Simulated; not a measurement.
**PHF₂ (singlet): PBE, r2SCAN, PBE0, B3LYP, wB97M-V, B2PLYP, RPA-PBE over displaced geometries, cc-pVDZ**

How well do these functionals follow the top wave-function level for PHF₂ (singlet) over displaced geometries?

Method: cc-pVDZ, all electrons in the functionals, frozen cores in the correlation of double hybrids and RPA; program: unnamed code, Gaussian basis.

The runs, in order: PBE, r2SCAN, PBE0, B3LYP, wB97M-V, B2PLYP, RPA-PBE, at charge 0, singlet; displaced geometry v1; displaced geometry v2.

18 further runs of the same task are left out: 6 for a known fault of the program, 3 that didn't finish, 9 set aside as unsound or not needed.

### 1 The system

The geometry is a PBE0/def2-TZVP stationary point (not a proven minimum).

4 atoms, charge 0, spin multiplicity 1.

Atoms are counted from 1 here; the program's logs count them from 0.

Bond lengths: F1–P2 1.587 Å, P2–F3 1.587 Å, P2–H4 1.434 Å. Angles: F1–P2–F3 99.3°, F1–P2–H4 95.5°, F3–P2–H4 95.5°.

No dispersion term is added; wB97M-V holds VV10 nonlocal correlation. B3LYP takes the VWN-RPA correlation.

The geometry shown and the zero of energy belong to the point charge 0, singlet. The yardstick, RCCSDT(Q), and other wave-function levels (R restricted, U unrestricted, valence and pair active spaces) come from earlier runs.

### 2 PBE, charge 0, singlet

in.yaml

```yaml
crystal:
  periodic: [false, false, false]
  atoms:
    - {symbol: F, position_ang: [0.046705, 0.470913, 1.208966]}
    - {symbol: P, position_ang: [-0.098795, -0.546595, 0.000000]}
    - {symbol: F, position_ang: [0.046705, 0.470913, -1.208966]}
    - {symbol: H, position_ang: [1.275275, -0.955519, 0.000000]}
basis:
  gaussian: {orbitals: cc-pVDZ}
hamiltonian: {xc: {name: PBE}}
output: {orbitals: {seedname: orbitals}}
```

On the command line:

```sh
dft run in.yaml --threads 1 --pin off --events-out ev --progress --plain --max-ram 2393MiB
```

Log:

```text
Functional definition: PBE
  name "PBE"
  cite "Perdew, Burke & Ernzerhof, Phys. Rev. Lett. 77, 3865 (1996) doi:10.1103/PhysRevLett.77.3865"
  parent pbe
  parameter kappa = 0.804
  parameter beta = 0.06672455060314922
  exchange = pbe_x(kappa = kappa, mu = beta*pi^2/3)
  correlation = pbe_c(beta = beta)
592 factors; their error is unknown
mean field evaluation 1: about -14728.1363 eV, gradient 3.6e1 eV
mean field evaluation 2: about -14722.4473 eV, gradient 7.1e1 eV
mean field evaluation 4: about -14730.0213 eV, gradient 1.4e0 eV
mean field evaluation 8: about -14730.0017 eV, gradient 1.0e-2 eV
mean field -14730.00167197 eV, -541.3175770910 hartree, gradient 1.2e-5 eV, S^2 0.000000; 0 other end points of the search recorded, 0 dependent functions left out
reference -14730.00168958 eV, -541.3175777383 hartree; 17, 17 occupied and 34, 34 virtual orbitals, 592 factors
Total energy: -14730.00168958 eV, -541.3175777383 hartree
```

Wall time 0.57 s (1 thread of Arm Neoverse V2, shared host).

### 3 PBE, displaced geometry v1

in.yaml

```yaml
crystal:
  periodic: [false, false, false]
  atoms:
    - {symbol: F, position_ang: [0.035080, 0.466622, 1.228845]}
    - {symbol: P, position_ang: [-0.111253, -0.567029, 0.008726]}
    - {symbol: F, position_ang: [0.082211, 0.509789, -1.242854]}
    - {symbol: H, position_ang: [1.208004, -0.979457, -0.004085]}
basis:
  gaussian: {orbitals: cc-pVDZ}
hamiltonian: {xc: {name: PBE}}
output: {orbitals: {seedname: orbitals}}
```

Launched as before.

Log:

```text
Functional definition: PBE
  name "PBE"
  cite "Perdew, Burke & Ernzerhof, Phys. Rev. Lett. 77, 3865 (1996) doi:10.1103/PhysRevLett.77.3865"
  parent pbe
  parameter kappa = 0.804
  parameter beta = 0.06672455060314922
  exchange = pbe_x(kappa = kappa, mu = beta*pi^2/3)
  correlation = pbe_c(beta = beta)
592 factors; their error is unknown
mean field evaluation 1: about -14728.0626 eV, gradient 3.7e1 eV
mean field evaluation 2: about -14720.5806 eV, gradient 7.8e1 eV
mean field evaluation 4: about -14730.0505 eV, gradient 3.7e0 eV
mean field evaluation 8: about -14730.0478 eV, gradient 4.4e-2 eV
mean field -14730.04776840 eV, -541.3192711036 hartree, gradient 4.1e-5 eV, S^2 0.000000; 0 other end points of the search recorded, 0 dependent functions left out
reference -14730.04778581 eV, -541.3192717435 hartree; 17, 17 occupied and 34, 34 virtual orbitals, 592 factors
Total energy: -14730.04778581 eV, -541.3192717435 hartree
```

Run time: 0.54 s. Hardware: 1 thread of Arm Neoverse V2, shared host.

From charge 0, singlet: -0.046 eV.

### 4 PBE, displaced geometry v2

in.yaml

```yaml
crystal:
  periodic: [false, false, false]
  atoms:
    - {symbol: F, position_ang: [0.143715, 0.474879, 1.202596]}
    - {symbol: P, position_ang: [-0.166659, -0.534256, 0.005224]}
    - {symbol: F, position_ang: [0.055462, 0.450829, -1.211922]}
    - {symbol: H, position_ang: [1.367140, -1.030873, 0.015258]}
basis:
  gaussian: {orbitals: cc-pVDZ}
hamiltonian: {xc: {name: PBE}}
output: {orbitals: {seedname: orbitals}}
```

The command is unchanged.

Log:

```text
Functional definition: PBE
  name "PBE"
  cite "Perdew, Burke & Ernzerhof, Phys. Rev. Lett. 77, 3865 (1996) doi:10.1103/PhysRevLett.77.3865"
  parent pbe
  parameter kappa = 0.804
  parameter beta = 0.06672455060314922
  exchange = pbe_x(kappa = kappa, mu = beta*pi^2/3)
  correlation = pbe_c(beta = beta)
592 factors; their error is unknown
mean field evaluation 1: about -14727.8232 eV, gradient 3.7e1 eV
mean field evaluation 2: about -14720.9478 eV, gradient 7.6e1 eV
mean field evaluation 4: about -14729.8550 eV, gradient 2.2e0 eV
mean field evaluation 8: about -14729.8444 eV, gradient 5.3e-2 eV
mean field -14729.84443477 eV, -541.3117987306 hartree, gradient 2.3e-5 eV, S^2 0.000000; 0 other end points of the search recorded, 0 dependent functions left out
reference -14729.84445310 eV, -541.3117994042 hartree; 17, 17 occupied and 34, 34 virtual orbitals, 592 factors
Total energy: -14729.84445310 eV, -541.3117994042 hartree
```

Run time: 0.54 s. Hardware: 1 thread of Arm Neoverse V2, shared host.

From charge 0, singlet: +0.157 eV.

### 5 r2SCAN, charge 0, singlet

in.yaml

```yaml
crystal:
  periodic: [false, false, false]
  atoms:
    - {symbol: F, position_ang: [0.046705, 0.470913, 1.208966]}
    - {symbol: P, position_ang: [-0.098795, -0.546595, 0.000000]}
    - {symbol: F, position_ang: [0.046705, 0.470913, -1.208966]}
    - {symbol: H, position_ang: [1.275275, -0.955519, 0.000000]}
basis:
  gaussian: {orbitals: cc-pVDZ}
hamiltonian: {xc: {name: r2SCAN}}
output: {forces: true}
```

Same command.

Log, shortened:

```text
Functional definition: r2SCAN
  name "r2SCAN"
  cite "Furness, Kaplan, Ning, Perdew & Sun, J. Phys. Chem. Lett. 11, 8208 (2020) doi:10.1021/acs.jpclett.0c02405"
  cite "Furness, Kaplan, Ning, Perdew & Sun, J. Phys. Chem. Lett. 11, 9248 (2020) doi:10.1021/acs.jpclett.0c03077"
  parent r2scan
[...]
592 factors; their error is unknown
[...]
mean field -14736.52609429 eV, -541.5573451890 hartree, gradient 9.2e-6 eV, S^2 0.000000; 0 other end points of the search recorded, 0 dependent functions left out
[...]
reference -14736.52609933 eV, -541.5573453743 hartree; 17, 17 occupied and 34, 34 virtual orbitals, 592 factors
Total energy: -14736.52609933 eV, -541.5573453743 hartree
Atom 0 at     0.046705     0.470913     1.208966 Å, force     0.139359     1.179852     1.444361 eV/Å
Atom 1 at    -0.098795    -0.546595     0.000000 Å, force    -0.654819    -2.204301    -0.000000 eV/Å
Atom 2 at     0.046705     0.470913    -1.208966 Å, force     0.139359     1.179852    -1.444361 eV/Å
Atom 3 at     1.275275    -0.955519     0.000000 Å, force     0.376100    -0.155403    -0.000000 eV/Å
Dipole moment:     0.073272    -0.256489    -0.000000 e Å
```

Wall time 1.7 s (1 thread of Arm Neoverse V2, shared host).

### 6 r2SCAN, displaced geometry v1

in.yaml

```yaml
crystal:
  periodic: [false, false, false]
  atoms:
    - {symbol: F, position_ang: [0.035080, 0.466622, 1.228845]}
    - {symbol: P, position_ang: [-0.111253, -0.567029, 0.008726]}
    - {symbol: F, position_ang: [0.082211, 0.509789, -1.242854]}
    - {symbol: H, position_ang: [1.208004, -0.979457, -0.004085]}
basis:
  gaussian: {orbitals: cc-pVDZ}
hamiltonian: {xc: {name: r2SCAN}}
output: {forces: true}
```

Launched as before.

Log, shortened:

```text
Functional definition: r2SCAN
  name "r2SCAN"
  cite "Furness, Kaplan, Ning, Perdew & Sun, J. Phys. Chem. Lett. 11, 8208 (2020) doi:10.1021/acs.jpclett.0c02405"
  cite "Furness, Kaplan, Ning, Perdew & Sun, J. Phys. Chem. Lett. 11, 9248 (2020) doi:10.1021/acs.jpclett.0c03077"
  parent r2scan
[...]
592 factors; their error is unknown
[...]
mean field -14736.54660360 eV, -541.5580988923 hartree, gradient 1.5e-5 eV, S^2 0.000000; 0 other end points of the search recorded, 0 dependent functions left out
[...]
reference -14736.54660861 eV, -541.5580990762 hartree; 17, 17 occupied and 34, 34 virtual orbitals, 592 factors
Total energy: -14736.54660861 eV, -541.5580990762 hartree
Atom 0 at     0.035080     0.466622     1.228845 Å, force     0.137862     0.613358     0.854197 eV/Å
Atom 1 at    -0.111253    -0.567029     0.008726 Å, force    -1.512664     0.223472    -1.273577 eV/Å
Atom 2 at     0.082211     0.509789    -1.242854 Å, force    -0.089263    -0.405758     0.370491 eV/Å
Atom 3 at     1.208004    -0.979457    -0.004085 Å, force     1.464065    -0.431073     0.048889 eV/Å
Dipole moment:     0.085613    -0.334306     0.049421 e Å
```

It took 1.7 s on 1 thread of Arm Neoverse V2, shared host.

From charge 0, singlet: -0.021 eV.

### 7 r2SCAN, displaced geometry v2

in.yaml

```yaml
crystal:
  periodic: [false, false, false]
  atoms:
    - {symbol: F, position_ang: [0.143715, 0.474879, 1.202596]}
    - {symbol: P, position_ang: [-0.166659, -0.534256, 0.005224]}
    - {symbol: F, position_ang: [0.055462, 0.450829, -1.211922]}
    - {symbol: H, position_ang: [1.367140, -1.030873, 0.015258]}
basis:
  gaussian: {orbitals: cc-pVDZ}
hamiltonian: {xc: {name: r2SCAN}}
```

The command is unchanged.

Log:

```text
Functional definition: r2SCAN
  name "r2SCAN"
  cite "Furness, Kaplan, Ning, Perdew & Sun, J. Phys. Chem. Lett. 11, 8208 (2020) doi:10.1021/acs.jpclett.0c02405"
  cite "Furness, Kaplan, Ning, Perdew & Sun, J. Phys. Chem. Lett. 11, 9248 (2020) doi:10.1021/acs.jpclett.0c03077"
  parent r2scan
  parameter k0 = 0.174
  parameter k1 = 0.065
  parameter a1 = 4.9479
  exchange = r2scan_x(k0 = k0, k1 = k1, a1 = a1)
  correlation = r2scan_c
592 factors; their error is unknown
mean field evaluation 1: about -14734.4858 eV, gradient 3.5e1 eV
mean field evaluation 2: about -14729.8803 eV, gradient 6.4e1 eV
mean field evaluation 4: about -14736.3347 eV, gradient 1.4e0 eV
mean field evaluation 8: about -14736.3462 eV, gradient 1.7e-2 eV
mean field -14736.31737027 eV, -541.5496747229 hartree, gradient 1.2e-5 eV, S^2 0.000000; 0 other end points of the search recorded, 0 dependent functions left out
reference -14736.31737554 eV, -541.5496749164 hartree; 17, 17 occupied and 34, 34 virtual orbitals, 592 factors
Total energy: -14736.31737554 eV, -541.5496749164 hartree
```

It took 1.4 s on 1 thread of Arm Neoverse V2, shared host.

From charge 0, singlet: +0.209 eV.

### 8 PBE0, charge 0, singlet

in.yaml

```yaml
crystal:
  periodic: [false, false, false]
  atoms:
    - {symbol: F, position_ang: [0.046705, 0.470913, 1.208966]}
    - {symbol: P, position_ang: [-0.098795, -0.546595, 0.000000]}
    - {symbol: F, position_ang: [0.046705, 0.470913, -1.208966]}
    - {symbol: H, position_ang: [1.275275, -0.955519, 0.000000]}
basis:
  gaussian: {orbitals: cc-pVDZ}
hamiltonian: {xc: {name: PBE0}}
output: {forces: true, orbitals: {seedname: orbitals}}
```

The command is unchanged.

Log, shortened:

```text
Functional definition: PBE0
  name "PBE0"
  cite "Adamo & Barone, J. Chem. Phys. 110, 6158 (1999) doi:10.1063/1.478522"
  cite "Perdew, Burke & Ernzerhof, Phys. Rev. Lett. 77, 3865 (1996) doi:10.1103/PhysRevLett.77.3865"
  parent pbe
[...]
494 factors; integrals over basis functions are off by at most 1.1e-3 eV
[...]
mean field -14730.82387876 eV, -541.3477926332 hartree, gradient 1.8e-5 eV, S^2 0.000000; 0 other end points of the search recorded, 0 dependent functions left out
[...]
reference -14730.82389178 eV, -541.3477931120 hartree; 17, 17 occupied and 34, 34 virtual orbitals, 494 factors
Total energy: -14730.82389178 eV, -541.3477931120 hartree
Atom 0 at     0.046705     0.470913     1.208966 Å, force     0.117715     1.053997     1.296705 eV/Å
Atom 1 at    -0.098795    -0.546595     0.000000 Å, force    -0.533330    -1.970460    -0.000000 eV/Å
Atom 2 at     0.046705     0.470913    -1.208966 Å, force     0.117715     1.053997    -1.296705 eV/Å
Atom 3 at     1.275275    -0.955519     0.000000 Å, force     0.297901    -0.137534    -0.000000 eV/Å
Dipole moment:     0.071873    -0.280781    -0.000000 e Å
```

Wall time 0.93 s (1 thread of Arm Neoverse V2, shared host).

### 9 PBE0, displaced geometry v1

in.yaml

```yaml
crystal:
  periodic: [false, false, false]
  atoms:
    - {symbol: F, position_ang: [0.035080, 0.466622, 1.228845]}
    - {symbol: P, position_ang: [-0.111253, -0.567029, 0.008726]}
    - {symbol: F, position_ang: [0.082211, 0.509789, -1.242854]}
    - {symbol: H, position_ang: [1.208004, -0.979457, -0.004085]}
basis:
  gaussian: {orbitals: cc-pVDZ}
hamiltonian: {xc: {name: PBE0}}
output: {forces: true, orbitals: {seedname: orbitals}}
```

Same command.

Log, shortened:

```text
Functional definition: PBE0
  name "PBE0"
  cite "Adamo & Barone, J. Chem. Phys. 110, 6158 (1999) doi:10.1063/1.478522"
  cite "Perdew, Burke & Ernzerhof, Phys. Rev. Lett. 77, 3865 (1996) doi:10.1103/PhysRevLett.77.3865"
  parent pbe
[...]
494 factors; integrals over basis functions are off by at most 1.2e-3 eV
[...]
mean field -14730.82796193 eV, -541.3479426870 hartree, gradient 1.3e-5 eV, S^2 0.000000; 0 other end points of the search recorded, 0 dependent functions left out
[...]
reference -14730.82797485 eV, -541.3479431619 hartree; 17, 17 occupied and 34, 34 virtual orbitals, 494 factors
Total energy: -14730.82797485 eV, -541.3479431619 hartree
Atom 0 at     0.035080     0.466622     1.228845 Å, force     0.113301     0.477321     0.696569 eV/Å
Atom 1 at    -0.111253    -0.567029     0.008726 Å, force    -1.399786     0.499265    -1.287056 eV/Å
Atom 2 at     0.082211     0.509789    -1.242854 Å, force    -0.120979    -0.555064     0.541226 eV/Å
Atom 3 at     1.208004    -0.979457    -0.004085 Å, force     1.407464    -0.421523     0.049260 eV/Å
Dipole moment:     0.082249    -0.360205     0.050129 e Å
```

Wall time 0.93 s (1 thread of Arm Neoverse V2, shared host).

From charge 0, singlet: -0.004 eV.

Orbitals, density, ELF and potential are computed afterwards from the orbital file.

Frontier orbitals at PBE0/cc-pVDZ, with the share of their density that lies nearest to each atom:

| orbital | energy (eV) | lies on |
| --- | --- | --- |
| HOMO | -8.05 | P2 56 %; H4 19 %; F1, F3 about 13 % each |
| LUMO | -0.42 | P2 56 %; F3 17 %; H4 14 % |

ELF in a plane through or near 3 of the atoms.

Values, 10 rows by 14 columns:
```
0.00 0.00 0.00 0.00 0.00 0.00 0.00 0.00 0.00 0.00 0.00 0.00 0.00 0.00
0.00 0.00 0.00 0.00 0.00 0.00 0.00 0.00 0.00 0.00 0.00 0.00 0.00 0.00
0.00 0.00 0.00 0.01 0.07 0.07 0.00 0.00 0.05 0.09 0.03 0.00 0.00 0.00
0.00 0.00 0.02 0.30 0.69 0.70 0.16 0.03 0.59 0.76 0.53 0.11 0.00 0.00
0.00 0.00 0.13 0.68 0.69 0.59 0.47 0.29 0.79 0.67 0.83 0.34 0.01 0.00
0.00 0.00 0.06 0.46 0.71 0.52 0.36 0.30 0.39 0.60 0.56 0.16 0.00 0.00
0.00 0.00 0.00 0.00 0.01 0.41 0.99 1.00 0.93 0.08 0.00 0.00 0.00 0.00
0.00 0.00 0.00 0.00 0.06 0.80 0.99 1.00 0.98 0.40 0.01 0.00 0.00 0.00
0.00 0.00 0.00 0.00 0.00 0.08 0.41 0.50 0.25 0.02 0.00 0.00 0.00 0.00
0.00 0.00 0.00 0.00 0.00 0.00 0.00 0.00 0.00 0.00 0.00 0.00 0.00 0.00
```
The map spans 7.7 Å across and 7.6 Å up, centred on the molecule. Atoms in the plane (x, y in Å): F1 (1.2, 0.7), F3 (-1.3, 0.6), H4 (0.0, -1.2).

On the surface of density 0.002 e/bohr³ the electrostatic potential runs from -0.88 V near F3 to 1.94 V near H4.

### 10 PBE0, displaced geometry v2

in.yaml

```yaml
crystal:
  periodic: [false, false, false]
  atoms:
    - {symbol: F, position_ang: [0.143715, 0.474879, 1.202596]}
    - {symbol: P, position_ang: [-0.166659, -0.534256, 0.005224]}
    - {symbol: F, position_ang: [0.055462, 0.450829, -1.211922]}
    - {symbol: H, position_ang: [1.367140, -1.030873, 0.015258]}
basis:
  gaussian: {orbitals: cc-pVDZ}
hamiltonian: {xc: {name: PBE0}}
output: {orbitals: {seedname: orbitals}}
```

Same command.

Log:

```text
Functional definition: PBE0
  name "PBE0"
  cite "Adamo & Barone, J. Chem. Phys. 110, 6158 (1999) doi:10.1063/1.478522"
  cite "Perdew, Burke & Ernzerhof, Phys. Rev. Lett. 77, 3865 (1996) doi:10.1103/PhysRevLett.77.3865"
  parent pbe
  parameter a = 0.25
  parameter kappa = 0.804
  parameter beta = 0.06672455060314922
  exchange = (1 - a)*pbe_x(kappa = kappa, mu = beta*pi^2/3) + a*exact_x
  correlation = pbe_c(beta = beta)
496 factors; integrals over basis functions are off by at most 1.0e-3 eV
mean field evaluation 1: about -14728.6912 eV, gradient 3.4e1 eV
mean field evaluation 2: about -14726.4304 eV, gradient 5.2e1 eV
mean field evaluation 4: about -14730.4730 eV, gradient 6.0e-1 eV
mean field evaluation 8: about -14730.5942 eV, gradient 1.4e-1 eV
mean field evaluation 16: about -14730.5942 eV, gradient 9.1e-6 eV
mean field -14730.59424076 eV, -541.3393535926 hartree, gradient 9.1e-6 eV, S^2 0.000000; 0 other end points of the search recorded, 0 dependent functions left out
reference -14730.59425434 eV, -541.3393540918 hartree; 17, 17 occupied and 34, 34 virtual orbitals, 496 factors
Total energy: -14730.59425434 eV, -541.3393540918 hartree
```

Run time: 0.75 s. Hardware: 1 thread of Arm Neoverse V2, shared host.

From charge 0, singlet: +0.230 eV.

### 11 B3LYP, charge 0, singlet

in.yaml

```yaml
crystal:
  periodic: [false, false, false]
  atoms:
    - {symbol: F, position_ang: [0.046705, 0.470913, 1.208966]}
    - {symbol: P, position_ang: [-0.098795, -0.546595, 0.000000]}
    - {symbol: F, position_ang: [0.046705, 0.470913, -1.208966]}
    - {symbol: H, position_ang: [1.275275, -0.955519, 0.000000]}
basis:
  gaussian: {orbitals: cc-pVDZ}
hamiltonian: {xc: {name: B3LYP}}
```

Launched as before.

Log, shortened:

```text
Functional definition: B3LYP
  name "B3LYP"
  cite "Stephens, Devlin, Chabalowski & Frisch, J. Phys. Chem. 98, 11623 (1994) doi:10.1021/j100096a001"
  cite "Becke, Phys. Rev. A 38, 3098 (1988) doi:10.1103/PhysRevA.38.3098"
  cite "Lee, Yang & Parr, Phys. Rev. B 37, 785 (1988) doi:10.1103/PhysRevB.37.785"
  cite "Vosko, Wilk & Nusair, Can. J. Phys. 58, 1200 (1980) doi:10.1139/p80-159"
[...]
494 factors; integrals over basis functions are off by at most 1.1e-3 eV
[...]
mean field -14739.95167123 eV, -541.6832328196 hartree, gradient 1.5e-5 eV, S^2 0.000000; 0 other end points of the search recorded, 0 dependent functions left out
reference -14739.95181197 eV, -541.6832379918 hartree; 17, 17 occupied and 34, 34 virtual orbitals, 494 factors
Total energy: -14739.95181197 eV, -541.6832379918 hartree
```

Wall time 0.78 s (1 thread of Arm Neoverse V2, shared host).

### 12 B3LYP, displaced geometry v1

in.yaml

```yaml
crystal:
  periodic: [false, false, false]
  atoms:
    - {symbol: F, position_ang: [0.035080, 0.466622, 1.228845]}
    - {symbol: P, position_ang: [-0.111253, -0.567029, 0.008726]}
    - {symbol: F, position_ang: [0.082211, 0.509789, -1.242854]}
    - {symbol: H, position_ang: [1.208004, -0.979457, -0.004085]}
basis:
  gaussian: {orbitals: cc-pVDZ}
hamiltonian: {xc: {name: B3LYP}}
```

Launched as before.

Log, shortened:

```text
Functional definition: B3LYP
  name "B3LYP"
  cite "Stephens, Devlin, Chabalowski & Frisch, J. Phys. Chem. 98, 11623 (1994) doi:10.1021/j100096a001"
  cite "Becke, Phys. Rev. A 38, 3098 (1988) doi:10.1103/PhysRevA.38.3098"
  cite "Lee, Yang & Parr, Phys. Rev. B 37, 785 (1988) doi:10.1103/PhysRevB.37.785"
  cite "Vosko, Wilk & Nusair, Can. J. Phys. 58, 1200 (1980) doi:10.1139/p80-159"
[...]
494 factors; integrals over basis functions are off by at most 1.2e-3 eV
[...]
mean field -14739.97600669 eV, -541.6841271314 hartree, gradient 1.4e-5 eV, S^2 0.000000; 0 other end points of the search recorded, 0 dependent functions left out
reference -14739.97614580 eV, -541.6841322435 hartree; 17, 17 occupied and 34, 34 virtual orbitals, 494 factors
Total energy: -14739.97614580 eV, -541.6841322435 hartree
```

It took 0.78 s on 1 thread of Arm Neoverse V2, shared host.

From charge 0, singlet: -0.024 eV.

### 13 B3LYP, displaced geometry v2

in.yaml

```yaml
crystal:
  periodic: [false, false, false]
  atoms:
    - {symbol: F, position_ang: [0.143715, 0.474879, 1.202596]}
    - {symbol: P, position_ang: [-0.166659, -0.534256, 0.005224]}
    - {symbol: F, position_ang: [0.055462, 0.450829, -1.211922]}
    - {symbol: H, position_ang: [1.367140, -1.030873, 0.015258]}
basis:
  gaussian: {orbitals: cc-pVDZ}
hamiltonian: {xc: {name: B3LYP}}
```

Launched as before.

Log, shortened:

```text
Functional definition: B3LYP
  name "B3LYP"
  cite "Stephens, Devlin, Chabalowski & Frisch, J. Phys. Chem. 98, 11623 (1994) doi:10.1021/j100096a001"
  cite "Becke, Phys. Rev. A 38, 3098 (1988) doi:10.1103/PhysRevA.38.3098"
  cite "Lee, Yang & Parr, Phys. Rev. B 37, 785 (1988) doi:10.1103/PhysRevB.37.785"
  cite "Vosko, Wilk & Nusair, Can. J. Phys. 58, 1200 (1980) doi:10.1139/p80-159"
[...]
496 factors; integrals over basis functions are off by at most 1.0e-3 eV
[...]
mean field -14739.73737372 eV, -541.6753575312 hartree, gradient 8.3e-5 eV, S^2 0.000000; 0 other end points of the search recorded, 0 dependent functions left out
reference -14739.73752001 eV, -541.6753629074 hartree; 17, 17 occupied and 34, 34 virtual orbitals, 496 factors
Total energy: -14739.73752001 eV, -541.6753629074 hartree
```

Run time: 0.81 s. Hardware: 1 thread of Arm Neoverse V2, shared host.

From charge 0, singlet: +0.214 eV.

(Continued in part 2 of 2.)
